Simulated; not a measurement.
# H₂S (triplet): PBE, r2SCAN, PBE0 over a scan of the distance H1–H2 along a hydrogen transfer, cc-pVDZ

Aim: run H₂S (triplet) with these functionals over a scan of the distance H1–H2 along a hydrogen transfer, and hold them against the top wave-function level at the same points.

Method: cc-pVDZ, all electrons in the functionals; program: unnamed code, Gaussian basis.

The runs, in order: PBE, r2SCAN, PBE0, at 0.693 Å; 0.745 Å; 0.783 Å; 0.821 Å; 0.859 Å; 0.898 Å; 0.936 Å; 0.974 Å; 1.012 Å.

**1. The system**

The geometry derives from fragments relaxed apart (PBE0/def2-TZVP) and kept rigid, so it is no stationary point. A hydrogen atom is moved between rigid fragments.

3 atoms, charge 0, spin multiplicity 3.

Atoms are counted from 1 here; the program's logs count them from 0.

Bond lengths: H1–H2 0.745 Å, H2–S3 1.647 Å. Angles: H1–H2–S3 180.0°.

No dispersion term is added.

The geometry shown and the zero of energy belong to the point 0.745 Å. The yardstick, FCI, and other wave-function levels (R restricted, U unrestricted, valence and pair active spaces) come from earlier runs.

**2. PBE, 0.693 Å**

The input, in.yaml:

```yaml
crystal:
  periodic: [false, false, false]
  atoms:
    - {symbol: H, position_ang: [0.000000, 0.000000, -1.028333]}
    - {symbol: H, position_ang: [0.000000, 0.000000, -0.335333]}
    - {symbol: S, position_ang: [0.000000, 0.000000, 1.363667]}
basis:
  gaussian: {orbitals: cc-pVDZ}
magnetization: {spin_polarized: true, initial_magnetization: 2}
hamiltonian: {xc: {name: PBE}}
output: {orbitals: {seedname: orbitals}}
```

Run with:

```bash
$ dft run in.yaml --threads 1 --pin off --events-out ev --progress --plain --max-ram 4096MiB --backend cpu
```

The program printed, cut to the lines that bear on the results:

```text
Functional definition: PBE
  name "PBE"
  cite "Perdew, Burke & Ernzerhof, Phys. Rev. Lett. 77, 3865 (1996) doi:10.1103/PhysRevLett.77.3865"
  parent pbe
[...]
278 factors; integrals over basis functions are off by at most 1.3e-3 eV
[...]
mean field -10859.30224312 eV, -399.0719967352 hartree, gradient 4.2e-5 eV, S^2 2.003161; 8 other end points of the search recorded, 0 dependent functions left out
reference -10859.30226424 eV, -399.0719975115 hartree; 10, 8 occupied and 18, 20 virtual orbitals, 278 factors
Total energy: -10859.30226424 eV, -399.0719975115 hartree
```

Wall time 1 s (1 thread of AMD EPYC 7R13, shared host).

From the report: ⟨S²⟩ of the determinant 2.003 (pure triplet: 2.00).

**3. PBE, 0.745 Å**

The input, in.yaml:

```yaml
crystal:
  periodic: [false, false, false]
  atoms:
    - {symbol: H, position_ang: [0.000000, 0.000000, -1.045667]}
    - {symbol: H, position_ang: [0.000000, 0.000000, -0.300667]}
    - {symbol: S, position_ang: [0.000000, 0.000000, 1.346333]}
basis:
  gaussian: {orbitals: cc-pVDZ}
magnetization: {spin_polarized: true, initial_magnetization: 2}
hamiltonian: {xc: {name: PBE}}
output: {orbitals: {seedname: orbitals}}
```

Launched as before.

The program printed, cut to the lines that bear on the results:

```text
Functional definition: PBE
  name "PBE"
  cite "Perdew, Burke & Ernzerhof, Phys. Rev. Lett. 77, 3865 (1996) doi:10.1103/PhysRevLett.77.3865"
  parent pbe
[...]
278 factors; integrals over basis functions are off by at most 1.3e-3 eV
[...]
mean field -10859.42468853 eV, -399.0764965211 hartree, gradient 5.1e-5 eV, S^2 2.003673; 7 other end points of the search recorded, 0 dependent functions left out
reference -10859.42471001 eV, -399.0764973105 hartree; 10, 8 occupied and 18, 20 virtual orbitals, 278 factors
Total energy: -10859.42471001 eV, -399.0764973105 hartree
```

Run time: 1.3 s. Hardware: 1 thread of AMD EPYC 7R13, shared host.

From the report: ⟨S²⟩ of the determinant 2.004 (pure triplet: 2.00).

**4. PBE, 0.783 Å**

The input, in.yaml:

```yaml
crystal:
  periodic: [false, false, false]
  atoms:
    - {symbol: H, position_ang: [0.000000, 0.000000, -1.058333]}
    - {symbol: H, position_ang: [0.000000, 0.000000, -0.275333]}
    - {symbol: S, position_ang: [0.000000, 0.000000, 1.333667]}
basis:
  gaussian: {orbitals: cc-pVDZ}
magnetization: {spin_polarized: true, initial_magnetization: 2}
hamiltonian: {xc: {name: PBE}}
output: {orbitals: {seedname: orbitals}}
```

The command is unchanged.

The program printed, cut to the lines that bear on the results:

```text
Functional definition: PBE
  name "PBE"
  cite "Perdew, Burke & Ernzerhof, Phys. Rev. Lett. 77, 3865 (1996) doi:10.1103/PhysRevLett.77.3865"
  parent pbe
[...]
278 factors; integrals over basis functions are off by at most 1.2e-3 eV
[...]
mean field -10859.45600449 eV, -399.0776473614 hartree, gradient 5.8e-5 eV, S^2 2.004111; 7 other end points of the search recorded, 0 dependent functions left out
reference -10859.45602635 eV, -399.0776481647 hartree; 10, 8 occupied and 18, 20 virtual orbitals, 278 factors
Total energy: -10859.45602635 eV, -399.0776481647 hartree
```

It took 0.94 s on 1 thread of AMD EPYC 7R13, shared host.

From the report: ⟨S²⟩ of the determinant 2.004 (pure triplet: 2.00).

From 0.745 Å: -0.031 eV.

**5. PBE, 0.821 Å**

The input, in.yaml:

```yaml
crystal:
  periodic: [false, false, false]
  atoms:
    - {symbol: H, position_ang: [0.000000, 0.000000, -1.071000]}
    - {symbol: H, position_ang: [0.000000, 0.000000, -0.250000]}
    - {symbol: S, position_ang: [0.000000, 0.000000, 1.321000]}
basis:
  gaussian: {orbitals: cc-pVDZ}
magnetization: {spin_polarized: true, initial_magnetization: 2}
hamiltonian: {xc: {name: PBE}}
output: {orbitals: {seedname: orbitals}}
```

Launched as before.

The program printed, cut to the lines that bear on the results:

```text
Functional definition: PBE
  name "PBE"
  cite "Perdew, Burke & Ernzerhof, Phys. Rev. Lett. 77, 3865 (1996) doi:10.1103/PhysRevLett.77.3865"
  parent pbe
[...]
278 factors; integrals over basis functions are off by at most 1.1e-3 eV
[...]
mean field -10859.45287036 eV, -399.0775321844 hartree, gradient 6.4e-5 eV, S^2 2.004569; 6 other end points of the search recorded, 0 dependent functions left out
reference -10859.45289269 eV, -399.0775330048 hartree; 10, 8 occupied and 18, 20 virtual orbitals, 278 factors
Total energy: -10859.45289269 eV, -399.0775330048 hartree
```

Wall time 2 s (1 thread of AMD EPYC 7R13, shared host).

From the report: ⟨S²⟩ of the determinant 2.005 (pure triplet: 2.00).

From 0.745 Å: -0.028 eV.

**6. PBE, 0.859 Å**

The input, in.yaml:

```yaml
crystal:
  periodic: [false, false, false]
  atoms:
    - {symbol: H, position_ang: [0.000000, 0.000000, -1.083667]}
    - {symbol: H, position_ang: [0.000000, 0.000000, -0.224667]}
    - {symbol: S, position_ang: [0.000000, 0.000000, 1.308333]}
basis:
  gaussian: {orbitals: cc-pVDZ}
magnetization: {spin_polarized: true, initial_magnetization: 2}
hamiltonian: {xc: {name: PBE}}
output: {orbitals: {seedname: orbitals}}
```

The command is unchanged.

The program printed, cut to the lines that bear on the results:

```text
Functional definition: PBE
  name "PBE"
  cite "Perdew, Burke & Ernzerhof, Phys. Rev. Lett. 77, 3865 (1996) doi:10.1103/PhysRevLett.77.3865"
  parent pbe
[...]
278 factors; integrals over basis functions are off by at most 1.3e-3 eV
[...]
mean field -10859.42490831 eV, -399.0765045979 hartree, gradient 6.9e-5 eV, S^2 2.004993; 6 other end points of the search recorded, 0 dependent functions left out
reference -10859.42493116 eV, -399.0765054375 hartree; 10, 8 occupied and 18, 20 virtual orbitals, 278 factors
Total energy: -10859.42493116 eV, -399.0765054375 hartree
```

Wall time 1 s (1 thread of AMD EPYC 7R13, shared host).

From the report: ⟨S²⟩ of the determinant 2.005 (pure triplet: 2.00).

From 0.745 Å: 0.000 eV.

**7. PBE, 0.898 Å**

The input, in.yaml:

```yaml
crystal:
  periodic: [false, false, false]
  atoms:
    - {symbol: H, position_ang: [0.000000, 0.000000, -1.096667]}
    - {symbol: H, position_ang: [0.000000, 0.000000, -0.198667]}
    - {symbol: S, position_ang: [0.000000, 0.000000, 1.295333]}
basis:
  gaussian: {orbitals: cc-pVDZ}
magnetization: {spin_polarized: true, initial_magnetization: 2}
hamiltonian: {xc: {name: PBE}}
output: {orbitals: {seedname: orbitals}}
```

The command is unchanged.

The program printed, cut to the lines that bear on the results:

```text
Functional definition: PBE
  name "PBE"
  cite "Perdew, Burke & Ernzerhof, Phys. Rev. Lett. 77, 3865 (1996) doi:10.1103/PhysRevLett.77.3865"
  parent pbe
[...]
278 factors; integrals over basis functions are off by at most 1.5e-3 eV
[...]
mean field -10859.37746466 eV, -399.0747610760 hartree, gradient 7.3e-5 eV, S^2 2.005334; 6 other end points of the search recorded, 0 dependent functions left out
reference -10859.37748808 eV, -399.0747619364 hartree; 10, 8 occupied and 18, 20 virtual orbitals, 278 factors
Total energy: -10859.37748808 eV, -399.0747619364 hartree
```

Wall time 1 s (1 thread of AMD EPYC 7R13, shared host).

From the report: ⟨S²⟩ of the determinant 2.005 (pure triplet: 2.00).

From 0.745 Å: +0.047 eV.

**8. PBE, 0.936 Å**

The input, in.yaml:

```yaml
crystal:
  periodic: [false, false, false]
  atoms:
    - {symbol: H, position_ang: [0.000000, 0.000000, -1.109333]}
    - {symbol: H, position_ang: [0.000000, 0.000000, -0.173333]}
    - {symbol: S, position_ang: [0.000000, 0.000000, 1.282667]}
basis:
  gaussian: {orbitals: cc-pVDZ}
magnetization: {spin_polarized: true, initial_magnetization: 2}
hamiltonian: {xc: {name: PBE}}
output: {orbitals: {seedname: orbitals}}
```

The command is unchanged.

The program printed, cut to the lines that bear on the results:

```text
Functional definition: PBE
  name "PBE"
  cite "Perdew, Burke & Ernzerhof, Phys. Rev. Lett. 77, 3865 (1996) doi:10.1103/PhysRevLett.77.3865"
  parent pbe
[...]
278 factors; integrals over basis functions are off by at most 1.3e-3 eV
[...]
mean field -10859.31701739 eV, -399.0725396795 hartree, gradient 7.3e-5 eV, S^2 2.005520; 5 other end points of the search recorded, 0 dependent functions left out
reference -10859.31704134 eV, -399.0725405599 hartree; 10, 8 occupied and 18, 20 virtual orbitals, 278 factors
Total energy: -10859.31704134 eV, -399.0725405599 hartree
```

Wall time 1.2 s (1 thread of AMD EPYC 7R13, shared host).

From the report: ⟨S²⟩ of the determinant 2.006 (pure triplet: 2.00).

From 0.745 Å: +0.108 eV.

**9. PBE, 0.974 Å**

The input, in.yaml:

```yaml
crystal:
  periodic: [false, false, false]
  atoms:
    - {symbol: H, position_ang: [0.000000, 0.000000, -1.122000]}
    - {symbol: H, position_ang: [0.000000, 0.000000, -0.148000]}
    - {symbol: S, position_ang: [0.000000, 0.000000, 1.270000]}
basis:
  gaussian: {orbitals: cc-pVDZ}
magnetization: {spin_polarized: true, initial_magnetization: 2}
hamiltonian: {xc: {name: PBE}}
output: {orbitals: {seedname: orbitals}}
```

The command is unchanged.

The program printed, cut to the lines that bear on the results:

```text
Functional definition: PBE
  name "PBE"
  cite "Perdew, Burke & Ernzerhof, Phys. Rev. Lett. 77, 3865 (1996) doi:10.1103/PhysRevLett.77.3865"
  parent pbe
[...]
280 factors; integrals over basis functions are off by at most 1.2e-3 eV
[...]
mean field -10859.24374376 eV, -399.0698469235 hartree, gradient 6.9e-5 eV, S^2 2.005534; 5 other end points of the search recorded, 0 dependent functions left out
reference -10859.24376822 eV, -399.0698478223 hartree; 10, 8 occupied and 18, 20 virtual orbitals, 280 factors
Total energy: -10859.24376822 eV, -399.0698478223 hartree
```

Run time: 0.98 s. Hardware: 1 thread of AMD EPYC 7R13, shared host.

From the report: ⟨S²⟩ of the determinant 2.006 (pure triplet: 2.00).

From 0.745 Å: +0.181 eV.

**10. PBE, 1.012 Å**

The input, in.yaml:

```yaml
crystal:
  periodic: [false, false, false]
  atoms:
    - {symbol: H, position_ang: [0.000000, 0.000000, -1.134667]}
    - {symbol: H, position_ang: [0.000000, 0.000000, -0.122667]}
    - {symbol: S, position_ang: [0.000000, 0.000000, 1.257333]}
basis:
  gaussian: {orbitals: cc-pVDZ}
magnetization: {spin_polarized: true, initial_magnetization: 2}
hamiltonian: {xc: {name: PBE}}
output: {orbitals: {seedname: orbitals}}
```

Same command.

The program printed, cut to the lines that bear on the results:

```text
Functional definition: PBE
  name "PBE"
  cite "Perdew, Burke & Ernzerhof, Phys. Rev. Lett. 77, 3865 (1996) doi:10.1103/PhysRevLett.77.3865"
  parent pbe
[...]
280 factors; integrals over basis functions are off by at most 1.1e-3 eV
[...]
mean field -10859.15612574 eV, -399.0666270206 hartree, gradient 6.0e-5 eV, S^2 2.005379; 5 other end points of the search recorded, 0 dependent functions left out
reference -10859.15615064 eV, -399.0666279356 hartree; 10, 8 occupied and 18, 20 virtual orbitals, 280 factors
Total energy: -10859.15615064 eV, -399.0666279356 hartree
```

Wall time 0.82 s (1 thread of AMD EPYC 7R13, shared host).

From the report: ⟨S²⟩ of the determinant 2.005 (pure triplet: 2.00).

From 0.745 Å: +0.269 eV.

**11. r2SCAN, 0.693 Å**

The input, in.yaml:

```yaml
crystal:
  periodic: [false, false, false]
  atoms:
    - {symbol: H, position_ang: [0.000000, 0.000000, -1.028333]}
    - {symbol: H, position_ang: [0.000000, 0.000000, -0.335333]}
    - {symbol: S, position_ang: [0.000000, 0.000000, 1.363667]}
basis:
  gaussian: {orbitals: cc-pVDZ}
magnetization: {spin_polarized: true, initial_magnetization: 2}
hamiltonian: {xc: {name: r2SCAN}}
```

The command is unchanged.

The program printed, cut to the lines that bear on the results:

```text
Functional definition: r2SCAN
  name "r2SCAN"
  cite "Furness, Kaplan, Ning, Perdew & Sun, J. Phys. Chem. Lett. 11, 8208 (2020) doi:10.1021/acs.jpclett.0c02405"
  cite "Furness, Kaplan, Ning, Perdew & Sun, J. Phys. Chem. Lett. 11, 9248 (2020) doi:10.1021/acs.jpclett.0c03077"
  parent r2scan
[...]
278 factors; integrals over basis functions are off by at most 1.3e-3 eV
[...]
mean field -10863.40148966 eV, -399.2226412671 hartree, gradient 2.0e-5 eV, S^2 2.006220; 8 other end points of the search recorded, 0 dependent functions left out
reference -10863.40149632 eV, -399.2226415119 hartree; 10, 8 occupied and 18, 20 virtual orbitals, 278 factors
Total energy: -10863.40149632 eV, -399.2226415119 hartree
```

Wall time 2.1 s (1 thread of AMD EPYC 7R13, shared host).

From the report: ⟨S²⟩ of the determinant 2.006 (pure triplet: 2.00).

**12. r2SCAN, 0.745 Å**

The input, in.yaml:

```yaml
crystal:
  periodic: [false, false, false]
  atoms:
    - {symbol: H, position_ang: [0.000000, 0.000000, -1.045667]}
    - {symbol: H, position_ang: [0.000000, 0.000000, -0.300667]}
    - {symbol: S, position_ang: [0.000000, 0.000000, 1.346333]}
basis:
  gaussian: {orbitals: cc-pVDZ}
magnetization: {spin_polarized: true, initial_magnetization: 2}
hamiltonian: {xc: {name: r2SCAN}}
```

The command is unchanged.

The program printed, cut to the lines that bear on the results:

```text
Functional definition: r2SCAN
  name "r2SCAN"
  cite "Furness, Kaplan, Ning, Perdew & Sun, J. Phys. Chem. Lett. 11, 8208 (2020) doi:10.1021/acs.jpclett.0c02405"
  cite "Furness, Kaplan, Ning, Perdew & Sun, J. Phys. Chem. Lett. 11, 9248 (2020) doi:10.1021/acs.jpclett.0c03077"
  parent r2scan
[...]
278 factors; integrals over basis functions are off by at most 1.3e-3 eV
[...]
mean field -10863.50761625 eV, -399.2265413471 hartree, gradient 1.9e-5 eV, S^2 2.007142; 7 other end points of the search recorded, 0 dependent functions left out
reference -10863.50762293 eV, -399.2265415928 hartree; 10, 8 occupied and 18, 20 virtual orbitals, 278 factors
Total energy: -10863.50762293 eV, -399.2265415928 hartree
```

It took 2.9 s on 1 thread of AMD EPYC 7R13, shared host.

From the report: ⟨S²⟩ of the determinant 2.007 (pure triplet: 2.00).

**13. r2SCAN, 0.783 Å**

The input, in.yaml:

```yaml
crystal:
  periodic: [false, false, false]
  atoms:
    - {symbol: H, position_ang: [0.000000, 0.000000, -1.058333]}
    - {symbol: H, position_ang: [0.000000, 0.000000, -0.275333]}
    - {symbol: S, position_ang: [0.000000, 0.000000, 1.333667]}
basis:
  gaussian: {orbitals: cc-pVDZ}
magnetization: {spin_polarized: true, initial_magnetization: 2}
hamiltonian: {xc: {name: r2SCAN}}
```

The command is unchanged.

The program printed, cut to the lines that bear on the results:

```text
Functional definition: r2SCAN
  name "r2SCAN"
  cite "Furness, Kaplan, Ning, Perdew & Sun, J. Phys. Chem. Lett. 11, 8208 (2020) doi:10.1021/acs.jpclett.0c02405"
  cite "Furness, Kaplan, Ning, Perdew & Sun, J. Phys. Chem. Lett. 11, 9248 (2020) doi:10.1021/acs.jpclett.0c03077"
  parent r2scan
[...]
278 factors; integrals over basis functions are off by at most 1.2e-3 eV
[...]
mean field -10863.53038257 eV, -399.2273779942 hartree, gradient 1.9e-5 eV, S^2 2.007904; 7 other end points of the search recorded, 0 dependent functions left out
reference -10863.53038932 eV, -399.2273782422 hartree; 10, 8 occupied and 18, 20 virtual orbitals, 278 factors
Total energy: -10863.53038932 eV, -399.2273782422 hartree
```

It took 1.9 s on 1 thread of AMD EPYC 7R13, shared host.

From the report: ⟨S²⟩ of the determinant 2.008 (pure triplet: 2.00).

From 0.745 Å: -0.023 eV.

(Continued in part 2 of 3.)
